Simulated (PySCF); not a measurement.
PySCF input for tetrafluoromethane (CF4), SMILES FC(F)(F)F, CAM-B3LYP/def2-TZVPD. The structure is a stationary point at B3LYP-D3(BJ)/def2-SVP.

```python
import numpy as np
from pyscf import gto, scf, dft, lo
from pyscf.data import radii
from pyscf.prop.polarizability import rks as pol

mol = gto.M(
    atom='''
    F     0.76386755   -0.76386755    0.76386755
    C     0.00000000    0.00000000    0.00000000
    F    -0.76386755   -0.76386755   -0.76386755
    F    -0.76386755    0.76386755    0.76386755
    F     0.76386755    0.76386755   -0.76386755
    ''',
    basis='def2-TZVPD',
    charge=0,
    spin=0,
    symmetry=True,
    max_memory=1600,
    verbose=4,
)
mf = dft.RKS(mol, xc='cam-b3lyp').density_fit(auxbasis='def2-universal-jkfit')
mf.grids.level = 3
mf.conv_tol = 1e-10
mf.max_cycle = 100
mf.kernel()
mf.analyze()

# [left out here: the lines that compute and print the populations, bond orders and multipoles]
```

Program output:

```
PySCF version 2.14.0

[INPUT] verbose = 4
[INPUT] num. atoms = 5
[INPUT] num. electrons = 42
[INPUT] charge = 0
[INPUT] spin (= nelec alpha-beta = 2S) = 0
[INPUT] symmetry True subgroup None
[INPUT] Mole.unit = angstrom
[INPUT] Symbol           X                Y                Z      unit          X                Y                Z       unit  Magmom
[INPUT]  1 F      0.763867550000  -0.763867550000   0.763867550000 AA    1.443500464943  -1.443500464943   1.443500464943 Bohr   0.0
[INPUT]  2 C      0.000000000000   0.000000000000   0.000000000000 AA    0.000000000000   0.000000000000   0.000000000000 Bohr   0.0
[INPUT]  3 F     -0.763867550000  -0.763867550000  -0.763867550000 AA   -1.443500464943  -1.443500464943  -1.443500464943 Bohr   0.0
[INPUT]  4 F     -0.763867550000   0.763867550000   0.763867550000 AA   -1.443500464943   1.443500464943   1.443500464943 Bohr   0.0
[INPUT]  5 F      0.763867550000   0.763867550000  -0.763867550000 AA    1.443500464943   1.443500464943  -1.443500464943 Bohr   0.0

nuclear repulsion = 205.427440568993
point group symmetry = Td, use subgroup D2
symmetry origin: [0. 0. 0.]
symmetry axis x: [ 1.00000000e+00  9.61481343e-17 -2.88444403e-16]
symmetry axis y: [-9.61481343e-17  1.00000000e+00  9.61481343e-17]
symmetry axis z: [ 2.88444403e-16 -9.61481343e-17  1.00000000e+00]
num. orbitals of irrep A = 53
num. orbitals of irrep B1 = 48
num. orbitals of irrep B2 = 48
num. orbitals of irrep B3 = 48
number of shells = 69
number of NR pGTOs = 272
number of NR cGTOs = 197
basis = def2-TZVPD
ecp = {}


******** <class 'pyscf.df.df_jk.DFSymAdaptedRKS'> ********
method = DFSymAdaptedRKS
initial guess = minao
damping factor = 0
level_shift factor = 0
DIIS = <class 'pyscf.scf.diis.CDIIS'>
diis_start_cycle = 1
diis_space = 8
diis_damp = 0
SCF conv_tol = 1e-10
SCF conv_tol_grad = None
SCF max_cycles = 100
direct_scf = False
XC library pyscf.dft.libxc version 7.1.2
    S. Lehtola, C. Steigemann, M. J. T. Oliveira, and M. A. L. Marques,  SoftwareX 7, 1–5 (2018)
XC functionals = cam-b3lyp
    T. Yanai, D. P. Tew, and N. C. Handy,  Chem. Phys. Lett. 393, 51 (2004)
radial grids:
    Treutler-Ahlrichs [JCP 102, 346 (1995); DOI:10.1063/1.469408] (M4) radial grids

becke partition: Becke, JCP 88, 2547 (1988); DOI:10.1063/1.454033
pruning grids: <function nwchem_prune>
grids dens level: 3
symmetrized grids: True
atomic radii adjust function: <function treutler_atomic_radii_adjust>
small_rho_cutoff = 0
Freeze 0 electrons in irreps []
    42 free electrons in irreps A B1 B2 B3
Set gradient conv threshold to 1e-05
Initial guess from minao.
tot grids = 71168
******** <class 'pyscf.df.df.DF'> ********
auxbasis = def2-universal-jkfit
Create RSH-DF object <pyscf.df.df.DF object> for omega=0.33
******** <class 'pyscf.df.df.DF'> ********
auxbasis = auxmol.basis = def2-universal-jkfit
init E= -438.387363239529
HOMO (B1) = -0.50890399532718  LUMO (A) = 0.0228669949439144  gap/eV = 14.47023
cycle= 1 E= -437.385638380734  delta_E=    1  |g|= 1.12  |ddm|= 1.69
HOMO (B1) = -0.488200806403939  LUMO (A) = 0.0247948251892716  gap/eV = 13.95932
cycle= 2 E= -437.287079025316  delta_E= 0.0986  |g|= 1.49  |ddm|= 1.07
HOMO (B1) = -0.532993676301671  LUMO (A) = 0.0282020557055773  gap/eV = 15.27091
cycle= 3 E= -437.591007819431  delta_E= -0.304  |g|= 0.0447  |ddm|= 0.552
HOMO (B2) = -0.522134783178179  LUMO (A) = 0.0297652553765602  gap/eV = 15.01796
cycle= 4 E= -437.591278970691  delta_E= -0.000271  |g|= 0.019  |ddm|= 0.0289
HOMO (B3) = -0.525445659731357  LUMO (A) = 0.0294991676960521  gap/eV = 15.10082
cycle= 5 E= -437.591328041047  delta_E= -4.91e-05  |g|= 0.00163  |ddm|= 0.0095
HOMO (B3) = -0.525315431268018  LUMO (A) = 0.0295284172198187  gap/eV = 15.09807
cycle= 6 E= -437.591328735754  delta_E= -6.95e-07  |g|= 0.000294  |ddm|= 0.00199
HOMO (B3) = -0.525347240993767  LUMO (A) = 0.0295257307254424  gap/eV = 15.09886
cycle= 7 E= -437.591328765185  delta_E= -2.94e-08  |g|= 3.24e-05  |ddm|= 0.000317
HOMO (B1) = -0.525344367071796  LUMO (A) = 0.0295260846039298  gap/eV = 15.09879
cycle= 8 E= -437.591328765628  delta_E= -4.43e-10  |g|= 3.25e-06  |ddm|= 4.34e-05
HOMO (B3) = -0.525344792883197  LUMO (A) = 0.0295260023807806  gap/eV = 15.09880
cycle= 9 E= -437.591328765631  delta_E= -2.96e-12  |g|= 1.96e-07  |ddm|= 5.16e-06
HOMO (B1) = -0.52534474741008  LUMO (A) = 0.0295260052026869  gap/eV = 15.09880
Extra cycle  E= -437.59132876563  delta_E= 9.09e-13  |g|= 1.14e-07  |ddm|= 3.37e-07
converged SCF energy = -437.59132876563
**** SCF Summaries ****
Total Energy =                        -437.591328765629896
Nuclear Repulsion Energy =             205.427440568992523
One-electron Energy =                -1015.899644318938954
Two-electron Energy =                  372.880874984316563
Two-electron Coulomb Energy =          420.094446981315173
DFT Exchange-Correlation Energy =      -47.213571996998610
HOMO-LUMO gap [eV] =                    15.098802240553923
Wave-function symmetry = A
[...]
pop of  0 F 4s            0.00082
pop of  0 F 5s            0.00046
pop of  0 F 6s            0.00048
pop of  0 F 2px           1.79625
pop of  0 F 2py           1.79625
pop of  0 F 2pz           1.79625
pop of  0 F 3px           0.00324
pop of  0 F 3py           0.00324
pop of  0 F 3pz           0.00324
pop of  0 F 4px           0.00053
pop of  0 F 4py           0.00053
pop of  0 F 4pz           0.00053
pop of  0 F 5px           0.00046
pop of  0 F 5py           0.00046
pop of  0 F 5pz           0.00046
pop of  0 F 3dxy          0.00259
pop of  0 F 3dyz          0.00259
pop of  0 F 3dz^2         0.00138
pop of  0 F 3dxz          0.00259
pop of  0 F 3dx2-y2       0.00138
pop of  0 F 4dxy          0.00071
pop of  0 F 4dyz          0.00071
pop of  0 F 4dz^2         0.00043
pop of  0 F 4dxz          0.00071
pop of  0 F 4dx2-y2       0.00043
pop of  0 F 5dxy          0.00027
pop of  0 F 5dyz          0.00027
pop of  0 F 5dz^2         0.00038
pop of  0 F 5dxz          0.00027
pop of  0 F 5dx2-y2       0.00038
pop of  0 F 4f-3          0.00006
pop of  0 F 4f-2          0.00018
pop of  0 F 4f-1          0.00006
pop of  0 F 4f+0          0.00006
pop of  0 F 4f+1          0.00006
pop of  0 F 4f+2          0.00006
pop of  0 F 4f+3          0.00006
pop of  1 C 1s            1.99991
pop of  1 C 2s            0.75548
pop of  1 C 3s            0.01433
pop of  1 C 4s            0.00162
pop of  1 C 5s            0.00058
pop of  1 C 6s            0.00004
pop of  1 C 2px           0.71043
pop of  1 C 2py           0.71043
pop of  1 C 2pz           0.71043
pop of  1 C 3px           0.01238
pop of  1 C 3py           0.01238
pop of  1 C 3pz           0.01238
pop of  1 C 4px           0.00162
pop of  1 C 4py           0.00162
pop of  1 C 4pz           0.00162
pop of  1 C 3dxy          0.00503
pop of  1 C 3dyz          0.00503
pop of  1 C 3dz^2         0.00682
pop of  1 C 3dxz          0.00503
pop of  1 C 3dx2-y2       0.00682
pop of  1 C 4dxy          0.00057
pop of  1 C 4dyz          0.00057
pop of  1 C 4dz^2         0.00055
pop of  1 C 4dxz          0.00057
pop of  1 C 4dx2-y2       0.00055
pop of  1 C 5dxy          0.00047
pop of  1 C 5dyz          0.00047
pop of  1 C 5dz^2         0.00054
pop of  1 C 5dxz          0.00047
pop of  1 C 5dx2-y2       0.00054
pop of  1 C 4f-3          0.00033
pop of  1 C 4f-2          0.00212
pop of  1 C 4f-1          0.00054
pop of  1 C 4f+0          0.00002
pop of  1 C 4f+1          0.00054
pop of  1 C 4f+2          0.00085
pop of  1 C 4f+3          0.00033
pop of  2 F 1s            1.99996
pop of  2 F 2s            1.82992
pop of  2 F 3s            0.00530
pop of  2 F 4s            0.00082
pop of  2 F 5s            0.00046
pop of  2 F 6s            0.00048
pop of  2 F 2px           1.79625
pop of  2 F 2py           1.79625
pop of  2 F 2pz           1.79625
pop of  2 F 3px           0.00324
pop of  2 F 3py           0.00324
pop of  2 F 3pz           0.00324
pop of  2 F 4px           0.00053
pop of  2 F 4py           0.00053
pop of  2 F 4pz           0.00053
pop of  2 F 5px           0.00046
pop of  2 F 5py           0.00046
pop of  2 F 5pz           0.00046
pop of  2 F 3dxy          0.00259
pop of  2 F 3dyz          0.00259
pop of  2 F 3dz^2         0.00138
pop of  2 F 3dxz          0.00259
pop of  2 F 3dx2-y2       0.00138
pop of  2 F 4dxy          0.00071
pop of  2 F 4dyz          0.00071
pop of  2 F 4dz^2         0.00043
pop of  2 F 4dxz          0.00071
pop of  2 F 4dx2-y2       0.00043
pop of  2 F 5dxy          0.00027
pop of  2 F 5dyz          0.00027
pop of  2 F 5dz^2         0.00038
pop of  2 F 5dxz          0.00027
pop of  2 F 5dx2-y2       0.00038
pop of  2 F 4f-3          0.00006
pop of  2 F 4f-2          0.00018
pop of  2 F 4f-1          0.00006
pop of  2 F 4f+0          0.00006
pop of  2 F 4f+1          0.00006
pop of  2 F 4f+2          0.00006
pop of  2 F 4f+3          0.00006
pop of  3 F 1s            1.99996
pop of  3 F 2s            1.82992
pop of  3 F 3s            0.00530
pop of  3 F 4s            0.00082
pop of  3 F 5s            0.00046
pop of  3 F 6s            0.00048
pop of  3 F 2px           1.79625
pop of  3 F 2py           1.79625
pop of  3 F 2pz           1.79625
pop of  3 F 3px           0.00324
pop of  3 F 3py           0.00324
pop of  3 F 3pz           0.00324
pop of  3 F 4px           0.00053
pop of  3 F 4py           0.00053
pop of  3 F 4pz           0.00053
pop of  3 F 5px           0.00046
pop of  3 F 5py           0.00046
pop of  3 F 5pz           0.00046
pop of  3 F 3dxy          0.00259
pop of  3 F 3dyz          0.00259
pop of  3 F 3dz^2         0.00138
pop of  3 F 3dxz          0.00259
pop of  3 F 3dx2-y2       0.00138
pop of  3 F 4dxy          0.00071
pop of  3 F 4dyz          0.00071
pop of  3 F 4dz^2         0.00043
pop of  3 F 4dxz          0.00071
pop of  3 F 4dx2-y2       0.00043
pop of  3 F 5dxy          0.00027
pop of  3 F 5dyz          0.00027
pop of  3 F 5dz^2         0.00038
pop of  3 F 5dxz          0.00027
pop of  3 F 5dx2-y2       0.00038
pop of  3 F 4f-3          0.00006
pop of  3 F 4f-2          0.00018
pop of  3 F 4f-1          0.00006
pop of  3 F 4f+0          0.00006
pop of  3 F 4f+1          0.00006
pop of  3 F 4f+2          0.00006
pop of  3 F 4f+3          0.00006
pop of  4 F 1s            1.99996
pop of  4 F 2s            1.82992
pop of  4 F 3s            0.00530
pop of  4 F 4s            0.00082
pop of  4 F 5s            0.00046
pop of  4 F 6s            0.00048
pop of  4 F 2px           1.79625
pop of  4 F 2py           1.79625
pop of  4 F 2pz           1.79625
pop of  4 F 3px           0.00324
pop of  4 F 3py           0.00324
pop of  4 F 3pz           0.00324
pop of  4 F 4px           0.00053
pop of  4 F 4py           0.00053
pop of  4 F 4pz           0.00053
pop of  4 F 5px           0.00046
pop of  4 F 5py           0.00046
pop of  4 F 5pz           0.00046
pop of  4 F 3dxy          0.00259
pop of  4 F 3dyz          0.00259
pop of  4 F 3dz^2         0.00138
pop of  4 F 3dxz          0.00259
pop of  4 F 3dx2-y2       0.00138
pop of  4 F 4dxy          0.00071
pop of  4 F 4dyz          0.00071
pop of  4 F 4dz^2         0.00043
pop of  4 F 4dxz          0.00071
pop of  4 F 4dx2-y2       0.00043
pop of  4 F 5dxy          0.00027
pop of  4 F 5dyz          0.00027
pop of  4 F 5dz^2         0.00038
pop of  4 F 5dxz          0.00027
pop of  4 F 5dx2-y2       0.00038
pop of  4 F 4f-3          0.00006
pop of  4 F 4f-2          0.00018
pop of  4 F 4f-1          0.00006
pop of  4 F 4f+0          0.00006
pop of  4 F 4f+1          0.00006
pop of  4 F 4f+2          0.00006
pop of  4 F 4f+3          0.00006
 [note: PySCF takes these on meta-Lowdin orbitals]
 ** Mulliken atomic charges  **
charge of    0F =     -0.25400
charge of    1C =      1.01601
charge of    2F =     -0.25400
charge of    3F =     -0.25400
charge of    4F =     -0.25400
Dipole moment(X, Y, Z, Debye): -0.00000, -0.00000, -0.00000
Mulliken charges [-0.2152  0.8607 -0.2152 -0.2152 -0.2152] spin [0. 0. 0. 0. 0.]
lowdin charges [ 0.1906 -0.7624  0.1906  0.1906  0.1906] spin [0. 0. 0. 0. 0.]
meta_lowdin charges [-0.254  1.016 -0.254 -0.254 -0.254] spin [0. 0. 0. 0. 0.]
IAO charges [-0.2677  1.0707 -0.2677 -0.2677 -0.2677] spin [0. 0. 0. 0. 0.]
bond order F1-C2: Mayer 1.016, Wiberg (Lowdin) 1.852
bond order F1-F3: Mayer 0.026, Wiberg (Lowdin) 0.319
bond order C2-F3: Mayer 1.016, Wiberg (Lowdin) 1.852
bond order F1-F4: Mayer 0.026, Wiberg (Lowdin) 0.319
bond order C2-F4: Mayer 1.016, Wiberg (Lowdin) 1.852
bond order F3-F4: Mayer 0.026, Wiberg (Lowdin) 0.319
bond order F1-F5: Mayer 0.026, Wiberg (Lowdin) 0.319
bond order C2-F5: Mayer 1.016, Wiberg (Lowdin) 1.852
bond order F3-F5: Mayer 0.026, Wiberg (Lowdin) 0.319
bond order F4-F5: Mayer 0.026, Wiberg (Lowdin) 0.319
dipole / D [-0. -0. -0.] traceless quadrupole (Buckingham) / D A [[ 0.  0.  0.]
 [ 0. -0.  0.]
 [ 0.  0.  0.]]
ESP charges [-0.1543  0.6171 -0.1543 -0.1543 -0.1543]
Isotropic polarizability 19.428116242
Polarizability anisotropy 3.32686549843e-13
```

Self-consistency was reached.

Cost: roughly 40 core-seconds.
